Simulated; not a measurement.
Data sheet: SnTe (DFT)

SnTe:
```yaml
crystal:
  lattice:
    - [0.00000, 3.14418, 3.14418]
    - [3.14418, 0.00000, 3.14418]
    - [3.14418, 3.14418, 0.00000]
  atoms:
    - { symbol: Te, position: [0.00000, 0.00000, 0.00000] }
    - { symbol: Sn, position: [0.50000, 0.50000, 0.50000] }
```

Space group Fm-3m (No. 225), rock salt; conventional cell a = b = c = 6.288 Å, α = β = γ = 90.00°.

Method: DFT-PBEsol with PAW potentials. Structure relaxed to zero pressure with the same functional. Other levels are named where they apply.

### Cell and energy

```yaml
volume_per_atom: 31.08 Å³
density: 6.58 g/cm³
Formation energy from the elements (no fitted shifts): -0.28 eV/atom
```

### Electronic structure

```yaml
electronic_character: no gap, with almost no states at the Fermi level (zero-gap or semimetallic)
Density of states at the Fermi level: 0.00 states/eV per atom (mean over ±0.08 eV)
HSE06 gap on the PBEsol cell: 0.11 eV (a hybrid on a coarse mesh can open a false gap in a semimetal)
Gap with spin–orbit coupling: about 0.23 eV on the mesh and path
```

### Mechanics

```yaml
Bulk modulus (Birch–Murnaghan fit): 47.2 GPa
Pressure derivative B′: 4.5
Elastic constants (relaxed ions, GPa): C11 = 136, C12 = 2.6, C44 = 15.7
mechanical_stability: stable (all eigenvalues of C positive)
hill_bulk_and_shear_moduli: 46.9 and 29.4 GPa
Young's modulus: 72.9 GPa
Poisson's ratio: 0.24
debye_temperature_from_the_elastic_constants: 222 K
```

Measured values beside these (the calculation is for a static lattice, so differences also hold thermal and zero-point effects unless the basis says static lattice):

| quantity | measured | PBEsol | basis and source |
|---|---|---|---|
| gap (eV) | 0.30 | 0.00 (0.23 with spin–orbit coupling) | bulk gap, ARPES or transport; rounded; 0 K or low temperature; 4 K; as given in Yoichi Ando, Journal of the Physical Society of Japan (2013), arXiv:1304.5693 |
| a (Å) | 6.316 | 6.288 | room temperature; as given in Ayanesh Maiti, Ankita Singh, Kartik K. Iyer et al., Applied Physics Letters (2022), arXiv:2109.01420 |
| B₀ (GPa) | 37.8 | 47.2 | temperature not stated; as given in Cormac Toher, Corey Oses, Jose J. Plata et al., Physical Review Materials (2017), arXiv:1611.05714 |
| K_Hill (GPa) | 37.8 | 46.9 | temperature not stated; as given in Cormac Toher, Corey Oses, Jose J. Plata et al., Physical Review Materials (2017), arXiv:1611.05714 |
| G_Hill (GPa) | 20.8 | 29.4 | temperature not stated; as given in Cormac Toher, Corey Oses, Jose J. Plata et al., Physical Review Materials (2017), arXiv:1611.05714 |
| C11 (GPa) | 109 | 136 | temperature not stated; as given in arXiv:1811.08464 |
| C12 (GPa) | 2.1 | 2.6 | temperature not stated; as given in arXiv:1811.08464 |
| C44 (GPa) | 9.7 | 15.7 | temperature not stated; as given in arXiv:1811.08464 |
| ΔH_f (eV/atom) | -0.31 | -0.28 | room temperature; 298 K; as given in Amanda Wang, Ryan Kingsbury, Matthew McDermott et al., Scientific Reports (2021), doi:10.1038/s41598-021-94550-5 |

Symmetry was held in the PBEsol relaxation. As this level gives no gap, shear constants depend on the k-mesh and smearing (Fermi–Dirac, 0.1 eV here). The references are the lowest solids computed at this level, not always the standard phases. Spin–orbit coupling is left out wherever it is not named.

Potentials: the later of the program's two PAW sets.
